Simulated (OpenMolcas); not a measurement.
**OLYP/ANO-R2 (DKH1) run of HBS (hydrogen boron sulfide)**

Aim: the vertical ionisation energy of HBS (hydrogen boron sulfide) at OLYP/ANO-R2 (DKH1), from 2 runs. 

Program for the calculation: OpenMolcas 26.06.

**Experimental background.**

NIST CCCBDB quotes, for the gas: dipole moment 1.3 D.

The results are compared with them further down.

## Step 1: The molecule

The species is HBS (3 atoms), meant as a singlet with charge 0. SMILES: `B=S`. The coordinates come from a PBE0-D4/def2-TZVP relaxation.

Bond lengths: B1–S2 1.598 Å, B1–H3 1.175 Å. Angles: S2–B1–H3 180.0°.

## Step 2: Energy and gradient at OLYP/ANO-R2 (DKH1)

File mol.xyz:

```xyz
3

B     -0.038660    -0.014560     0.134750
S      0.399170     0.147640    -1.393290
H     -0.360510    -0.133080     1.258530
```

File job.inp:

```
&GATEWAY
  Coord
  mol.xyz
  Basis
  ANO-R2
  Group
  NoSym

&SEWARD
  Relativistic
  R01O00
  Expert

&SCF
  KSDFT
  OLYP
  PrOrbitals
  1 1

&ALASKA
```

On the command line:

```
$ export MOLCAS_MEM=1860
$ pymolcas job.inp > job.log
```

Log (excerpt; [...] marks lines left out):

```text
--- Start Module: gateway ---
[...]
--- Stop Module: gateway /rc=_RC_ALL_IS_WELL_ ---
[...]
 ###    WARNING:  EXPERT option is ON!                                       ###
 ###############################################################################
               SEWARD will generate:
[...]
      Basis functions           86
[...]
--- Start Module: scf ---
[...]
       Convergence after  12 Iterations
[...]
::    Total KS-DFT energy                            -424.9735449935
[...]
      Total spin, S                                     0.0000000000
[...]
      Total electronic charge=   22.000000
      Total            charge=   -0.000000
[...]
      Dipole Moment (debye):
      Origin of the operator (angstrom)=    0.2722    0.1006   -0.9501
                   X= -3.3177E-01               Y= -1.2283E-01               Z=  1.1580E+00           Total=  1.2108E+00
      Quadrupole Moment (debye*angstrom):
[...]
--- Stop Module: scf /rc=_RC_ALL_IS_WELL_ ---
[...]
--- Start Module: alaska ---
[...]
 *              Molecular gradients               *
 **************************************************
  Irreducible representation: a
 ------------------------------------------------------------------------------------------
                              X                       Y                       Z
 ------------------------------------------------------------------------------------------
  B1                2.08532251629379E-03    7.39036611765664E-04   -7.30195327829897E-03
  S2               -2.74287658452188E-03   -1.00138153001761E-03    9.58334321215304E-03
  H3                6.57554068227595E-04    2.62344918255747E-04   -2.28138993392824E-03
 ------------------------------------------------------------------------------------------
--- Stop Module: alaska /rc=_RC_ALL_IS_WELL_ ---
[...]
```

Run time: 20 s. Hardware: 1 thread of Arm Neoverse V1, shared host; peak memory 0.48 GiB.

## Step 3: The doublet cation

mol.xyz is that of step 2.

job.inp: that of step 2 with these lines changed.

```diff
@@ -1 +1,3 @@
+>>> EXPORT MOLCAS_PRINT=2
+
 &GATEWAY
@@ -14,2 +16,7 @@
 &SCF
+  UHF
+  Charge
+  1
+  Spin
+  2
   KSDFT
```

On the command line:

```
$ export MOLCAS_MEM=1860
$ pymolcas job.inp > job.log
```

Log (excerpt; [...] marks lines left out):

```text
--- Start Module: gateway ---
[...]
--- Stop Module: gateway /rc=_RC_ALL_IS_WELL_ ---
[...]
 ###    WARNING:  EXPERT option is ON!                                       ###
 ###############################################################################
               SEWARD will generate:
[...]
      Basis functions           86
[...]
--- Start Module: scf ---
[...]
       Convergence after  22 Iterations
[...]
::    Total KS-DFT energy                            -424.5676764255
[...]
      Total spin, S                                     0.5019616769
[...]
      Total electronic charge=   21.000000
      Total            charge=    1.000000
[...]
      Dipole Moment (debye):
      Origin of the operator (angstrom)=    0.2722    0.1006   -0.9501
                   X= -5.7742E-01               Y= -2.1427E-01               Z=  2.0150E+00           Total=  2.1070E+00
      Center of Charge (angstrom)
[...]
--- Stop Module: scf /rc=_RC_ALL_IS_WELL_ ---
[...]
--- Start Module: alaska ---
[...]
 *              Molecular gradients               *
 **************************************************
  Irreducible representation: a
 ------------------------------------------------------------------------------------------
                              X                       Y                       Z
 ------------------------------------------------------------------------------------------
  B1                2.20098260781096E-02    8.12930216249552E-03   -7.68326218031579E-02
  S2               -2.24643379206113E-02   -8.31144021550179E-03    7.84089782735400E-02
  H3                4.54511842494953E-04    1.82138053002739E-04   -1.57635647033461E-03
 ------------------------------------------------------------------------------------------
--- Stop Module: alaska /rc=_RC_ALL_IS_WELL_ ---
[...]
```

Run time: 27 s. Hardware: 1 thread of Arm Neoverse V1, shared host; peak memory 0.48 GiB.

## Step 4: Summary of results

Level: OLYP/ANO-R2 (DKH1).

| quantity | value |
| --- | --- |
| singlet HBS: total energy | -424.97354 Eh |
| singlet HBS: dipole moment | 1.21 D |
| singlet HBS: HOMO energy | -7.23 eV |
| singlet HBS: LUMO energy | -1.89 eV |
| singlet HBS: HOMO–LUMO gap | 5.34 eV |
| singlet HBS: largest force on an atom | 0.515 eV/Å |
| doublet cation: total energy | -424.56768 Eh |
| doublet cation: HOMO energy (highest over α and β) | -15.27 eV |
| doublet cation: LUMO energy (lowest over α and β) | -14.82 eV |
| doublet cation: ⟨S²⟩ | 0.754 |
| doublet cation: largest force on an atom | 4.216 eV/Å |
| vertical ionisation energy (to the doublet cation) | 11.044 eV |

What this shows: The vertical ionisation energy comes to 11.04 eV (1066 kJ/mol). The largest force (singlet HBS) is 0.52 eV/Å: the shape isn't a stationary point for this species at this level. −ε(HOMO) before ionisation, 7.23 eV, is 3.82 eV below this ionisation energy. Mulliken charges (singlet HBS) run from -0.09 on B1 to +0.15 on H3; they depend strongly on the basis. At OLYP/ANO-R2: Experiment gives 1.30 D for the dipole moment (NIST CCCBDB), so the computed value is 0.09 D (7 %) too low.
